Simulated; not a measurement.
**SiC (singlet): RKS PBE0, RPA-PBE over a scan of the distance Si1–C2, 6-31G**

Aim: run SiC (singlet) with these functionals over a scan of the distance Si1–C2, and hold them against the top wave-function level at the same points.

Computed with an electronic-structure code, Gaussian basis. Level: 6-31G, all electrons in the functionals, frozen cores in the correlation of double hybrids and RPA.

Plan: RKS PBE0, RPA-PBE, at 1.319 Å; 1.478 Å; 1.636 Å; 1.836 Å; 1.972 Å; 2.245 Å; 2.646 Å; 2.980 Å; 3.610 Å; 4.438 Å; 5.643 Å.

30 further runs of the same task are left out: 3 for a known fault of the program, 21 that didn't finish, 6 set aside as unsound or not needed.

### Step 1. The geometry

The geometry derives from a PBE0/def2-TZVP stationary point (not a proven minimum). One bond is set to the value named and the two fragments are kept rigid.

2 atoms, charge 0, spin multiplicity 1.

Atoms are counted from 1 here; the program's logs count them from 0.

Bond lengths: Si1–C2 1.636 Å.

No dispersion term is added.

The geometry shown and the zero of energy belong to the point 1.636 Å. The yardstick, FCI, and other wave-function levels (R restricted, U unrestricted, valence and pair active spaces) come from earlier runs.

### Step 2. RKS PBE0, 1.319 Å

Input file in.yaml:

```yaml
crystal:
  periodic: [false, false, false]
  atoms:
    - {symbol: Si, position_ang: [0.000000, 0.000000, 0.000000]}
    - {symbol: C, position_ang: [0.000000, 0.000000, 1.319000]}
basis:
  gaussian: {orbitals: 6-31G}
hamiltonian: {xc: {name: PBE0}}
```

Run with:

```sh
dft run in.yaml --threads 1 --pin off --events-out ev --progress --plain --max-ram 2393MiB
```

The log of the run:

```text
Functional definition: PBE0
  name "PBE0"
  cite "Adamo & Barone, J. Chem. Phys. 110, 6158 (1999) doi:10.1063/1.478522"
  cite "Perdew, Burke & Ernzerhof, Phys. Rev. Lett. 77, 3865 (1996) doi:10.1103/PhysRevLett.77.3865"
  parent pbe
  parameter a = 0.25
  parameter kappa = 0.804
  parameter beta = 0.06672455060314922
  exchange = (1 - a)*pbe_x(kappa = kappa, mu = beta*pi^2/3) + a*exact_x
  correlation = pbe_c(beta = beta)
270 factors; integrals over basis functions are off by at most 5.5e-5 eV
mean field evaluation 1: about -8883.1653 eV, gradient 7.0e1 eV
mean field evaluation 2: about -8838.0487 eV, gradient 1.0e2 eV
mean field evaluation 4: about -8896.7025 eV, gradient 6.8e0 eV
mean field evaluation 8: about -8896.8832 eV, gradient 3.4e-2 eV
mean field -8896.88316848 eV, -326.9544259176 hartree, gradient 3.8e-5 eV, S^2 0.000000; 0 other end points of the search recorded, 0 dependent functions left out
reference -8896.88318693 eV, -326.9544265956 hartree; 10, 10 occupied and 12, 12 virtual orbitals, 270 factors
Total energy: -8896.88318693 eV, -326.9544265956 hartree
```

Run time: 0.27 s. Hardware: 1 thread of Arm Neoverse V2, shared host.

### Step 3. RKS PBE0, 1.478 Å

Input file in.yaml:

```yaml
crystal:
  periodic: [false, false, false]
  atoms:
    - {symbol: Si, position_ang: [0.000000, 0.000000, 0.000000]}
    - {symbol: C, position_ang: [0.000000, 0.000000, 1.478000]}
basis:
  gaussian: {orbitals: 6-31G}
hamiltonian: {xc: {name: PBE0}}
```

The command is unchanged.

The log of the run:

```text
Functional definition: PBE0
  name "PBE0"
  cite "Adamo & Barone, J. Chem. Phys. 110, 6158 (1999) doi:10.1063/1.478522"
  cite "Perdew, Burke & Ernzerhof, Phys. Rev. Lett. 77, 3865 (1996) doi:10.1103/PhysRevLett.77.3865"
  parent pbe
  parameter a = 0.25
  parameter kappa = 0.804
  parameter beta = 0.06672455060314922
  exchange = (1 - a)*pbe_x(kappa = kappa, mu = beta*pi^2/3) + a*exact_x
  correlation = pbe_c(beta = beta)
267 factors; integrals over basis functions are off by at most 7.9e-5 eV
mean field evaluation 1: about -8890.8010 eV, gradient 5.7e1 eV
mean field evaluation 2: about -8846.1632 eV, gradient 9.8e1 eV
mean field evaluation 4: about -8899.7623 eV, gradient 1.0e1 eV
mean field evaluation 8: about -8900.0511 eV, gradient 6.2e-2 eV
mean field evaluation 16: about -8900.0510 eV, gradient 3.6e-5 eV
mean field -8900.05103331 eV, -327.0708428030 hartree, gradient 3.6e-5 eV, S^2 0.000000; 0 other end points of the search recorded, 0 dependent functions left out
reference -8900.05105132 eV, -327.0708434648 hartree; 10, 10 occupied and 12, 12 virtual orbitals, 267 factors
Total energy: -8900.05105132 eV, -327.0708434648 hartree
```

Run time: 0.27 s. Hardware: 1 thread of Arm Neoverse V2, shared host.

### Step 4. RKS PBE0, 1.636 Å

Input file in.yaml:

```yaml
crystal:
  periodic: [false, false, false]
  atoms:
    - {symbol: Si, position_ang: [0.000000, 0.000000, 0.000000]}
    - {symbol: C, position_ang: [0.000000, 0.000000, 1.635786]}
basis:
  gaussian: {orbitals: 6-31G}
hamiltonian: {xc: {name: PBE0}}
```

The command is unchanged.

The log of the run:

```text
Functional definition: PBE0
  name "PBE0"
  cite "Adamo & Barone, J. Chem. Phys. 110, 6158 (1999) doi:10.1063/1.478522"
  cite "Perdew, Burke & Ernzerhof, Phys. Rev. Lett. 77, 3865 (1996) doi:10.1103/PhysRevLett.77.3865"
  parent pbe
  parameter a = 0.25
  parameter kappa = 0.804
  parameter beta = 0.06672455060314922
  exchange = (1 - a)*pbe_x(kappa = kappa, mu = beta*pi^2/3) + a*exact_x
  correlation = pbe_c(beta = beta)
267 factors; integrals over basis functions are off by at most 8.5e-5 eV
mean field evaluation 1: about -8894.3748 eV, gradient 4.7e1 eV
mean field evaluation 2: about -8850.2032 eV, gradient 9.5e1 eV
mean field evaluation 4: about -8900.5267 eV, gradient 1.3e1 eV
mean field evaluation 8: about -8900.9900 eV, gradient 3.4e-1 eV
mean field evaluation 16: about -8900.9907 eV, gradient 7.8e-6 eV
mean field -8900.99073013 eV, -327.1053760239 hartree, gradient 7.8e-6 eV, S^2 0.000000; 1 other end points of the search recorded, 0 dependent functions left out
reference -8900.99074700 eV, -327.1053766439 hartree; 10, 10 occupied and 12, 12 virtual orbitals, 267 factors
Total energy: -8900.99074700 eV, -327.1053766439 hartree
```

Wall time 0.3 s (1 thread of Arm Neoverse V2, shared host).

### Step 5. RKS PBE0, 1.836 Å

Input file in.yaml:

```yaml
crystal:
  periodic: [false, false, false]
  atoms:
    - {symbol: Si, position_ang: [0.000000, 0.000000, 0.000000]}
    - {symbol: C, position_ang: [0.000000, 0.000000, 1.836000]}
basis:
  gaussian: {orbitals: 6-31G}
hamiltonian: {xc: {name: PBE0}}
```

The command is unchanged.

The log of the run (excerpt; [...] marks lines left out):

```text
Functional definition: PBE0
  name "PBE0"
  cite "Adamo & Barone, J. Chem. Phys. 110, 6158 (1999) doi:10.1063/1.478522"
  cite "Perdew, Burke & Ernzerhof, Phys. Rev. Lett. 77, 3865 (1996) doi:10.1103/PhysRevLett.77.3865"
  parent pbe
[...]
267 factors; integrals over basis functions are off by at most 1.1e-4 eV
[...]
mean field -8900.83841719 eV, -327.0997786268 hartree, gradient 1.1e-5 eV, S^2 0.000000; 7 other end points of the search recorded, 0 dependent functions left out
reference -8900.83843388 eV, -327.0997792402 hartree; 10, 10 occupied and 12, 12 virtual orbitals, 267 factors
Total energy: -8900.83843388 eV, -327.0997792402 hartree
```

Run time: 0.87 s. Hardware: 1 thread of Arm Neoverse V2, shared host.

From 1.636 Å: +3.5 kcal/mol.

### Step 6. RKS PBE0, 1.972 Å

Input file in.yaml:

```yaml
crystal:
  periodic: [false, false, false]
  atoms:
    - {symbol: Si, position_ang: [0.000000, 0.000000, 0.000000]}
    - {symbol: C, position_ang: [0.000000, 0.000000, 1.972000]}
basis:
  gaussian: {orbitals: 6-31G}
hamiltonian: {xc: {name: PBE0}}
```

Same command.

The log of the run:

```text
Functional definition: PBE0
  name "PBE0"
  cite "Adamo & Barone, J. Chem. Phys. 110, 6158 (1999) doi:10.1063/1.478522"
  cite "Perdew, Burke & Ernzerhof, Phys. Rev. Lett. 77, 3865 (1996) doi:10.1103/PhysRevLett.77.3865"
  parent pbe
  parameter a = 0.25
  parameter kappa = 0.804
  parameter beta = 0.06672455060314922
  exchange = (1 - a)*pbe_x(kappa = kappa, mu = beta*pi^2/3) + a*exact_x
  correlation = pbe_c(beta = beta)
267 factors; integrals over basis functions are off by at most 1.2e-4 eV
mean field evaluation 1: about -8898.8083 eV, gradient 2.3e1 eV
mean field evaluation 2: about -8864.5182 eV, gradient 7.9e1 eV
mean field evaluation 4: about -8900.7861 eV, gradient 2.2e0 eV
mean field evaluation 8: about -8900.8060 eV, gradient 1.8e-2 eV
mean field evaluation 16: about -8900.7149 eV, gradient 1.3e0 eV
mean field -8900.80603586 eV, -327.0985886350 hartree, gradient 3.9e-6 eV, S^2 0.000000; 1 other end points of the search recorded, 0 dependent functions left out
reference -8900.80605332 eV, -327.0985892765 hartree; 10, 10 occupied and 12, 12 virtual orbitals, 267 factors
Total energy: -8900.80605332 eV, -327.0985892765 hartree
```

Run time: 0.3 s. Hardware: 1 thread of Arm Neoverse V2, shared host.

From 1.636 Å: +4.3 kcal/mol.

### Step 7. RKS PBE0, 2.245 Å

Input file in.yaml:

```yaml
crystal:
  periodic: [false, false, false]
  atoms:
    - {symbol: Si, position_ang: [0.000000, 0.000000, 0.000000]}
    - {symbol: C, position_ang: [0.000000, 0.000000, 2.245000]}
basis:
  gaussian: {orbitals: 6-31G}
hamiltonian: {xc: {name: PBE0}}
```

The command is unchanged.

The log of the run:

```text
Functional definition: PBE0
  name "PBE0"
  cite "Adamo & Barone, J. Chem. Phys. 110, 6158 (1999) doi:10.1063/1.478522"
  cite "Perdew, Burke & Ernzerhof, Phys. Rev. Lett. 77, 3865 (1996) doi:10.1103/PhysRevLett.77.3865"
  parent pbe
  parameter a = 0.25
  parameter kappa = 0.804
  parameter beta = 0.06672455060314922
  exchange = (1 - a)*pbe_x(kappa = kappa, mu = beta*pi^2/3) + a*exact_x
  correlation = pbe_c(beta = beta)
267 factors; integrals over basis functions are off by at most 1.3e-4 eV
mean field evaluation 1: about -8897.7651 eV, gradient 2.5e1 eV
mean field evaluation 2: about -8856.0702 eV, gradient 8.0e1 eV
mean field evaluation 4: about -8900.1216 eV, gradient 3.3e0 eV
mean field evaluation 8: about -8900.1639 eV, gradient 3.6e-2 eV
mean field evaluation 16: about -8900.0563 eV, gradient 1.2e0 eV
mean field -8900.16388822 eV, -327.0749901443 hartree, gradient 9.6e-6 eV, S^2 0.000000; 1 other end points of the search recorded, 0 dependent functions left out
reference -8900.16390593 eV, -327.0749907951 hartree; 10, 10 occupied and 12, 12 virtual orbitals, 267 factors
Total energy: -8900.16390593 eV, -327.0749907951 hartree
```

Run time: 0.27 s. Hardware: 1 thread of Arm Neoverse V2, shared host.

From 1.636 Å: +19.1 kcal/mol.

### Step 8. RKS PBE0, 2.646 Å

Input file in.yaml:

```yaml
crystal:
  periodic: [false, false, false]
  atoms:
    - {symbol: Si, position_ang: [0.000000, 0.000000, 0.000000]}
    - {symbol: C, position_ang: [0.000000, 0.000000, 2.646000]}
basis:
  gaussian: {orbitals: 6-31G}
hamiltonian: {xc: {name: PBE0}}
```

The command is unchanged.

The log of the run:

```text
Functional definition: PBE0
  name "PBE0"
  cite "Adamo & Barone, J. Chem. Phys. 110, 6158 (1999) doi:10.1063/1.478522"
  cite "Perdew, Burke & Ernzerhof, Phys. Rev. Lett. 77, 3865 (1996) doi:10.1103/PhysRevLett.77.3865"
  parent pbe
  parameter a = 0.25
  parameter kappa = 0.804
  parameter beta = 0.06672455060314922
  exchange = (1 - a)*pbe_x(kappa = kappa, mu = beta*pi^2/3) + a*exact_x
  correlation = pbe_c(beta = beta)
267 factors; integrals over basis functions are off by at most 1.4e-4 eV
mean field evaluation 1: about -8894.7669 eV, gradient 3.1e1 eV
mean field evaluation 2: about -8836.4112 eV, gradient 9.5e1 eV
mean field evaluation 4: about -8898.6968 eV, gradient 4.5e0 eV
mean field evaluation 8: about -8898.7849 eV, gradient 7.5e-2 eV
mean field evaluation 16: about -8898.7850 eV, gradient 2.2e-5 eV
mean field -8898.78496334 eV, -327.0243155895 hartree, gradient 2.2e-5 eV, S^2 0.000000; 0 other end points of the search recorded, 0 dependent functions left out
reference -8898.78498147 eV, -327.0243162560 hartree; 10, 10 occupied and 12, 12 virtual orbitals, 267 factors
Total energy: -8898.78498147 eV, -327.0243162560 hartree
```

Run time: 0.27 s. Hardware: 1 thread of Arm Neoverse V2, shared host.

From 1.636 Å: +50.9 kcal/mol.

### Step 9. RKS PBE0, 2.980 Å

Input file in.yaml:

```yaml
crystal:
  periodic: [false, false, false]
  atoms:
    - {symbol: Si, position_ang: [0.000000, 0.000000, 0.000000]}
    - {symbol: C, position_ang: [0.000000, 0.000000, 2.980000]}
basis:
  gaussian: {orbitals: 6-31G}
hamiltonian: {xc: {name: PBE0}}
```

Same command.

The log of the run (excerpt; [...] marks lines left out):

```text
Functional definition: PBE0
  name "PBE0"
  cite "Adamo & Barone, J. Chem. Phys. 110, 6158 (1999) doi:10.1063/1.478522"
  cite "Perdew, Burke & Ernzerhof, Phys. Rev. Lett. 77, 3865 (1996) doi:10.1103/PhysRevLett.77.3865"
  parent pbe
[...]
267 factors; integrals over basis functions are off by at most 1.3e-4 eV
[...]
mean field -8897.71739159 eV, -326.9850830514 hartree, gradient 7.5e-6 eV, S^2 0.000000; 2 other end points of the search recorded, 0 dependent functions left out
reference -8897.71741058 eV, -326.9850837495 hartree; 10, 10 occupied and 12, 12 virtual orbitals, 267 factors
Total energy: -8897.71741058 eV, -326.9850837495 hartree
```

It took 0.39 s on 1 thread of Arm Neoverse V2, shared host.

From 1.636 Å: +75.5 kcal/mol.

### Step 10. RKS PBE0, 3.610 Å

Input file in.yaml:

```yaml
crystal:
  periodic: [false, false, false]
  atoms:
    - {symbol: Si, position_ang: [0.000000, 0.000000, 0.000000]}
    - {symbol: C, position_ang: [0.000000, 0.000000, 3.610000]}
basis:
  gaussian: {orbitals: 6-31G}
hamiltonian: {xc: {name: PBE0}}
```

Launched as before.

The log of the run (excerpt; [...] marks lines left out):

```text
Functional definition: PBE0
  name "PBE0"
  cite "Adamo & Barone, J. Chem. Phys. 110, 6158 (1999) doi:10.1063/1.478522"
  cite "Perdew, Burke & Ernzerhof, Phys. Rev. Lett. 77, 3865 (1996) doi:10.1103/PhysRevLett.77.3865"
  parent pbe
[...]
267 factors; integrals over basis functions are off by at most 1.5e-4 eV
[...]
mean field -8896.21932622 eV, -326.9300301647 hartree, gradient 7.9e-6 eV, S^2 0.000000; 5 other end points of the search recorded, 0 dependent functions left out
reference -8896.21934606 eV, -326.9300308937 hartree; 10, 10 occupied and 12, 12 virtual orbitals, 267 factors
Total energy: -8896.21934606 eV, -326.9300308937 hartree
```

Wall time 0.51 s (1 thread of Arm Neoverse V2, shared host).

From 1.636 Å: +110.0 kcal/mol.

### Step 11. RKS PBE0, 4.438 Å

Input file in.yaml:

```yaml
crystal:
  periodic: [false, false, false]
  atoms:
    - {symbol: Si, position_ang: [0.000000, 0.000000, 0.000000]}
    - {symbol: C, position_ang: [0.000000, 0.000000, 4.438000]}
basis:
  gaussian: {orbitals: 6-31G}
hamiltonian: {xc: {name: PBE0}}
```

Launched as before.

The log of the run (excerpt; [...] marks lines left out):

```text
Functional definition: PBE0
  name "PBE0"
  cite "Adamo & Barone, J. Chem. Phys. 110, 6158 (1999) doi:10.1063/1.478522"
  cite "Perdew, Burke & Ernzerhof, Phys. Rev. Lett. 77, 3865 (1996) doi:10.1103/PhysRevLett.77.3865"
  parent pbe
[...]
267 factors; integrals over basis functions are off by at most 2.4e-4 eV
[...]
mean field -8895.41344650 eV, -326.9004146312 hartree, gradient 3.3e-7 eV, S^2 0.000000; 12 other end points of the search recorded, 0 dependent functions left out
reference -8895.41346635 eV, -326.9004153607 hartree; 10, 10 occupied and 12, 12 virtual orbitals, 267 factors
Total energy: -8895.41346635 eV, -326.9004153607 hartree
```

Run time: 2.1 s. Hardware: 1 thread of Arm Neoverse V2, shared host.

From 1.636 Å: +128.6 kcal/mol.

### Step 12. RKS PBE0, 5.643 Å

Input file in.yaml:

```yaml
crystal:
  periodic: [false, false, false]
  atoms:
    - {symbol: Si, position_ang: [0.000000, 0.000000, 0.000000]}
    - {symbol: C, position_ang: [0.000000, 0.000000, 5.643000]}
basis:
  gaussian: {orbitals: 6-31G}
hamiltonian: {xc: {name: PBE0}}
```

Same command.

The log of the run (excerpt; [...] marks lines left out):

```text
Functional definition: PBE0
  name "PBE0"
  cite "Adamo & Barone, J. Chem. Phys. 110, 6158 (1999) doi:10.1063/1.478522"
  cite "Perdew, Burke & Ernzerhof, Phys. Rev. Lett. 77, 3865 (1996) doi:10.1103/PhysRevLett.77.3865"
  parent pbe
[...]
267 factors; integrals over basis functions are off by at most 1.4e-4 eV
[...]
mean field -8895.26020952 eV, -326.8947832758 hartree, gradient 3.6e-6 eV, S^2 0.000000; 12 other end points of the search recorded, 0 dependent functions left out
reference -8895.26023208 eV, -326.8947841049 hartree; 10, 10 occupied and 12, 12 virtual orbitals, 267 factors
Total energy: -8895.26023208 eV, -326.8947841049 hartree
```

Run time: 2.2 s. Hardware: 1 thread of Arm Neoverse V2, shared host.

From 1.636 Å: +132.1 kcal/mol.

### Step 13. RPA-PBE, 1.319 Å

Input file in.yaml:

```yaml
crystal:
  periodic: [false, false, false]
  atoms:
    - {symbol: Si, position_ang: [0.000000, 0.000000, 0.000000]}
    - {symbol: C, position_ang: [0.000000, 0.000000, 1.319000]}
basis:
  gaussian: {orbitals: 6-31G}
magnetization: {spin_polarized: true, initial_magnetization: 0}
hamiltonian: {xc: {name: PBE}}
correlation: {method: rpa, electrons: outside_noble_gas}
```

Launched as before.

The log of the run (excerpt; [...] marks lines left out):

```text
Functional definition: PBE
  name "PBE"
  cite "Perdew, Burke & Ernzerhof, Phys. Rev. Lett. 77, 3865 (1996) doi:10.1103/PhysRevLett.77.3865"
  parent pbe
[...]
270 factors; integrals over basis functions are off by at most 5.5e-5 eV
[...]
mean field -8896.54161615 eV, -326.9418741008 hartree, gradient 2.2e-6 eV, S^2 0.097478; 13 other end points of the search recorded, 0 dependent functions left out
6 core orbitals not correlated: weight in the atoms' cores, before any rotation towards them, 1.000 or more for the frozen orbitals, at most 0.000 for the correlated occupied ones
reference -8878.86653664 eV, -326.2923269095 hartree; 4, 4 occupied and 12, 12 virtual orbitals, 270 factors
Total energy: -8885.93133689 eV, -326.5519535301 hartree
```

Run time: 4.1 s. Hardware: 1 thread of Arm Neoverse V2, shared host.

From the report: ⟨S²⟩ of the determinant 0.097 (pure singlet: 0.00).

### Step 14. RPA-PBE, 1.478 Å

Changes to in.yaml since step 13:

```diff
@@ -4,3 +4,3 @@
     - {symbol: Si, position_ang: [0.000000, 0.000000, 0.000000]}
-    - {symbol: C, position_ang: [0.000000, 0.000000, 1.319000]}
+    - {symbol: C, position_ang: [0.000000, 0.000000, 1.478000]}
 basis:
```

Same command.

The log of the run (excerpt; [...] marks lines left out):

```text
Functional definition: PBE
  name "PBE"
  cite "Perdew, Burke & Ernzerhof, Phys. Rev. Lett. 77, 3865 (1996) doi:10.1103/PhysRevLett.77.3865"
  parent pbe
[...]
267 factors; integrals over basis functions are off by at most 7.9e-5 eV
[...]
mean field -8899.94306725 eV, -327.0668751232 hartree, gradient 2.6e-6 eV, S^2 0.618562; 14 other end points of the search recorded, 0 dependent functions left out
6 core orbitals not correlated: weight in the atoms' cores, before any rotation towards them, 1.000 or more for the frozen orbitals, at most 0.000 for the correlated occupied ones
reference -8882.62992951 eV, -326.4306290465 hartree; 4, 4 occupied and 12, 12 virtual orbitals, 267 factors
Total energy: -8889.25819004 eV, -326.6742131282 hartree
```

Wall time 2.5 s (1 thread of Arm Neoverse V2, shared host).

From the report: ⟨S²⟩ of the determinant 0.619 (pure singlet: 0.00). The determinant is far from a pure spin state, so its energy mixes those of several spin states (harmless only where they are near-degenerate, as at dissociation).

### Step 15. RPA-PBE, 1.636 Å

Changes to in.yaml since step 14:

```diff
@@ -4,3 +4,3 @@
     - {symbol: Si, position_ang: [0.000000, 0.000000, 0.000000]}
-    - {symbol: C, position_ang: [0.000000, 0.000000, 1.478000]}
+    - {symbol: C, position_ang: [0.000000, 0.000000, 1.635786]}
 basis:
```

Launched as before.

The log of the run (excerpt; [...] marks lines left out):

```text
Functional definition: PBE
  name "PBE"
  cite "Perdew, Burke & Ernzerhof, Phys. Rev. Lett. 77, 3865 (1996) doi:10.1103/PhysRevLett.77.3865"
  parent pbe
[...]
267 factors; integrals over basis functions are off by at most 8.5e-5 eV
[...]
mean field -8901.24079803 eV, -327.1145658498 hartree, gradient 1.2e-6 eV, S^2 0.895048; 16 other end points of the search recorded, 0 dependent functions left out
6 core orbitals not correlated: weight in the atoms' cores, before any rotation towards them, 1.000 or more for the frozen orbitals, at most 0.000 for the correlated occupied ones
reference -8884.23717814 eV, -326.4896943445 hartree; 4, 4 occupied and 12, 12 virtual orbitals, 267 factors
Total energy: -8890.60005817 eV, -326.7235258726 hartree
```

Run time: 3.7 s. Hardware: 1 thread of Arm Neoverse V2, shared host.

From the report: ⟨S²⟩ of the determinant 0.895 (pure singlet: 0.00). The determinant is far from a pure spin state, so its energy mixes those of several spin states (harmless only where they are near-degenerate, as at dissociation).

### Step 16. RPA-PBE, 1.836 Å

Changes to in.yaml since step 15:

```diff
@@ -4,3 +4,3 @@
     - {symbol: Si, position_ang: [0.000000, 0.000000, 0.000000]}
-    - {symbol: C, position_ang: [0.000000, 0.000000, 1.635786]}
+    - {symbol: C, position_ang: [0.000000, 0.000000, 1.836000]}
 basis:
```

Launched as before.

The log of the run (excerpt; [...] marks lines left out):

```text
Functional definition: PBE
  name "PBE"
  cite "Perdew, Burke & Ernzerhof, Phys. Rev. Lett. 77, 3865 (1996) doi:10.1103/PhysRevLett.77.3865"
  parent pbe
[...]
267 factors; integrals over basis functions are off by at most 1.1e-4 eV
[...]
mean field -8901.45212841 eV, -327.1223320982 hartree, gradient 3.0e-6 eV, S^2 1.013565; 23 other end points of the search recorded, 0 dependent functions left out
6 core orbitals not correlated: weight in the atoms' cores, before any rotation towards them, 1.000 or more for the frozen orbitals, at most 0.000 for the correlated occupied ones
reference -8884.58116412 eV, -326.5023355959 hartree; 4, 4 occupied and 12, 12 virtual orbitals, 267 factors
Total energy: -8890.93819657 eV, -326.7359522296 hartree
```

It took 6 s on 1 thread of Arm Neoverse V2, shared host.

From the report: ⟨S²⟩ of the determinant 1.014 (pure singlet: 0.00). The determinant is far from a pure spin state, so its energy mixes those of several spin states (harmless only where they are near-degenerate, as at dissociation).

From 1.636 Å: -7.8 kcal/mol.

[end of part 1 of 2]
